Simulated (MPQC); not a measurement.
# HF/aug-cc-pVTZ run of H2O (water)

What is the vertical singlet–triplet gap of H2O (water) at HF/aug-cc-pVTZ? 

Program for the calculation: MPQC 2.3.1.

11 further runs of the same task are left out: 1 that didn't finish, 10 set aside as unsound or not needed.

**Experimental background.**

The water molecule has been measured as vapour, isolated in solid neon, and enclosed singly in $\mathrm{C_{60}}$, where the cage alters its properties.

Infrared absorption of solid $\mathrm{H_2O@C_{60}}$ at 5 K puts the bending fundamental $\nu_2$ at $1569.2\ \mathrm{cm^{-1}}$ for ortho and $1571.0\ \mathrm{cm^{-1}}$ for para water, and the symmetric stretch $\nu_1$ at $3573.2$ and $3573.7\ \mathrm{cm^{-1}}$ respectively [2]. The antisymmetric stretch $\nu_3$, an average of two rovibrational lines, is $3659.6\ \mathrm{cm^{-1}}$ [2]. Combination bands lie at $5205.2$ ($\nu_2+\nu_3$), $6716.6$ ($2\nu_2+\nu_3$, 10 K) and $7065.8\ \mathrm{cm^{-1}}$ ($\nu_1+\nu_3$) [2]. The overtones $2\nu_2$, $3105.5\ \mathrm{cm^{-1}}$ at 10 K, and $2\nu_1$, $7027.0\ \mathrm{cm^{-1}}$, are estimates from para lines less their rotational energy [2]. Relative to free water, the cage lowers the bend and its overtone by 1.6% and the other frequencies by about 2.4% [2]. In solid neon at 6.5 K, a water band in the bending region appears at $1595.9\ \mathrm{cm^{-1}}$ [3]. Anharmonicity places the fundamentals of free water below its harmonic wavenumbers, by roughly $180\ \mathrm{cm^{-1}}$ for the stretches and $50\ \mathrm{cm^{-1}}$ for the bend, and the cage shift is additional.

The caged molecule also absorbs at $110\ \mathrm{cm^{-1}}$ through quantised motion of its centre of mass [2]. Fitted ground-state rotational constants, which absorb translation–rotation coupling, are $A=24.15\pm0.17$, $B=15.3\pm0.8$ and $C=8.48\pm0.07\ \mathrm{cm^{-1}}$ [2]. The dipole moment is $0.50\pm0.05$ D from infrared intensities, against $0.51\pm0.05$ D from earlier dielectric measurements [2]. Both are about a quarter of the free-molecule value, a reduction ascribed to the opposing dipole induced in the cage [2].

For $\mathrm{H_2{}^{17}O}$ vapour at 0.1–0.3 Pa, Lamb-dip spectroscopy gives $216698971.73\pm0.02$ MHz for the $1_{11}\leftarrow0_{00}$ line of the $(200)\leftarrow(000)$ overtone, with hyperfine structure removed [4]. This is a single rovibrational line, not the band origin. The $^{17}\mathrm{O}$ quadrupole coupling constants in the excited (200) state are $\chi_{aa}=-8.86\pm0.09$ and $\chi_{bb}=-1.86\pm0.14$ MHz, with $3\sigma$ uncertainties [4].

Electron impact gives an appearance energy of $12.6\pm0.5$ eV for $\mathrm{H_2O^+}$, measured on residual water from a copper carboxylate sample [5]. Emission from excited $\mathrm{H_2O^+}$ in high bending levels begins at $15.8\pm0.3$ eV, compared with an earlier $15.0\pm0.5$ eV [1]; these are not lowest ionisation energies.

Dissociation to $\mathrm{OH}(A\,^2\Sigma^+)$ has an emission threshold of $9.4\pm0.3$ eV, just above the thermochemical minimum, while an earlier measurement gave $9.0\pm0.3$ eV [1]. The two agree within their uncertainties. Balmer-$\alpha$ emission from the hydrogen fragment starts at $17.74\pm0.3$ eV, and emission from $\mathrm{OH^+}(A\,^3\Pi)$ at about $23.0\pm0.3$ eV [1]. The latter exceeds its thermochemical minimum by more than 1 eV, so it is better read as an onset of detectable emission than as a reaction energy.

Sources

[1] "Diagnostics of collisions between electrons and water molecules in near-ultraviolet and visible wavelengths" (2019, arXiv:1909.08878)
[2] "Infrared spectroscopy of endohedral water in C$_{60}$" (2021, arXiv:2102.06389)
[3] "Separate silicate and carbonaceous solids formed from mixed atomic and molecular species diffusing in neon ice" (2020, arXiv:2002.10728)
[4] "Hyperfine-Resolved Near-Infrared Spectra of H217O" (2021, doi:10.1021/acs.jpca.1c05681)
[5] "Electron interaction with copper(II) carboxylate compounds" (2018, doi:10.3762/bjnano.9.38)

The runs below aren't set against these values.

**1. The structure to begin with**

H2O has 3 atoms, charge 0, and is taken as a singlet. As SMILES, `O`. The shape is that of a PBE0-D4/def2-TZVP optimisation.

Bond lengths: O1–H2 0.960 Å, O1–H3 0.960 Å. Angles: H2–O1–H3 105.1°.

**2. A single-point energy at HF/aug-cc-pVTZ**

input.in

```
molecule<Molecule>: (
  symmetry = c1
  unit = angstrom
  { atoms geometry } = {
    O  [ -0.302700     0.200200    -0.140600 ]
    H  [ 0.466500     0.548400     0.315300 ]
    H  [ -0.163800    -0.748600    -0.174700 ]
  }
)
basis<GaussianBasisSet>: (
  name = "aug-cc-pVTZ"
  molecule = $:molecule
  basisdir = "."
  puream = yes
)
mpqc: (
  checkpoint = no
  savestate = no
  restart = no
  do_energy = yes
  do_gradient = no
  optimize = no
  mole<CLHF>: (
    molecule = $:molecule
    basis = $:basis
    total_charge = 0
    memory = 1000000000
    print_evals = yes
    print_npa = yes
    maxiter = 120
    value_accuracy = 1e-08
    guess_wavefunction<CLHF>: (
      molecule = $:molecule
      total_charge = 0
      memory = 1000000000
      value_accuracy = 1e-3
      basis<GaussianBasisSet>: (
        name = "STO-3G"
        molecule = $:molecule
      )
    )
  )
)
```

The basis set aug-cc-pVTZ is read from a file made from the Basis Set Exchange's data (not shown).

The run is started by

```console
$ mpqc input.in > input.out
```

The log of the run, shortened:

```text
MPQC: Massively Parallel Quantum Chemistry
[...]
  LUMO is     6   A =   0.029449
  total scf energy =  -76.0604754992
Value of the MolecularEnergy:  -76.0604754992
[...]
      symmetry = c1
[...]
```

Run time: 11 s. Hardware: 1 thread of Intel Xeon Platinum 8488C (Sapphire Rapids), shared host; peak memory 0.5 GiB.

**3. The triplet**

run.in

```
% emacs should use -*- KeyVal -*- mode
molecule<Molecule>: (
    symmetry = c1
    unit = bohr
    { atoms geometry } = {
        O  [ -0.57202010   0.37832317  -0.26569549 ]
        H  [ 0.88155724   1.03632581   0.59583065 ]
        H  [ -0.30953714  -1.41464898  -0.33013515 ]
    }
)
basis<GaussianBasisSet>: (
    name = "aug-cc-pVTZ"
    molecule = $:molecule
    basisdir = "."
    puream = yes
)
mpqc: (
    checkpoint = no
    savestate = no
    restart = no
    do_energy = yes
    do_gradient = no
    optimize = no
    mole<UHF>: (
        molecule = $:molecule
        basis = $:basis
        total_charge = 0
        multiplicity = 3
        memory = 1000000000
        print_evals = yes
        print_npa = yes
        maxiter = 120
        value_accuracy = 1e-08
        guess_wavefunction<ExtendedHuckelWfn>: (
            molecule = $:molecule
            total_charge = 0
            multiplicity = 3
            basis<GaussianBasisSet>: (
                name = "STO-3G"
                molecule = $:molecule
            )
        )
    )
)
```

The basis set aug-cc-pVTZ is read from a file made from the Basis Set Exchange's data (not shown).

The run is started by

```console
$ mpqc -o run.out run.in
```

The log of the run, shortened:

```text
MPQC: Massively Parallel Quantum Chemistry
[...]
  USCF::init: total charge = 0
[...]
  iter     1 energy =  -73.2544270021 delta = 6.04730e-01
[...]
  <S^2>      = 2.006370
  total scf energy =  -75.8415380303
Value of the MolecularEnergy:  -75.8415380303
[...]
      symmetry = c1
[...]
      nbasis = 92
[...]
    nalpha = 6
    nbeta = 4
[...]
```

Wall time 35 s (1 thread of Intel Xeon Platinum 8488C (Sapphire Rapids), shared host); peak memory 0.5 GiB.

**4. What came out**

At HF/aug-cc-pVTZ:

| quantity | value |
| --- | --- |
| singlet: total energy | -76.06048 Eh |
| singlet: HOMO energy | -13.88 eV |
| singlet: LUMO energy | 0.80 eV |
| singlet: HOMO–LUMO gap | 14.68 eV |
| triplet: total energy | -75.84154 Eh |
| triplet: ⟨S²⟩ | 2.006 |
| vertical energy of the triplet above the singlet | 5.958 eV |

What this shows: At this shape the triplet lies 5.96 eV (575 kJ/mol) above the singlet.
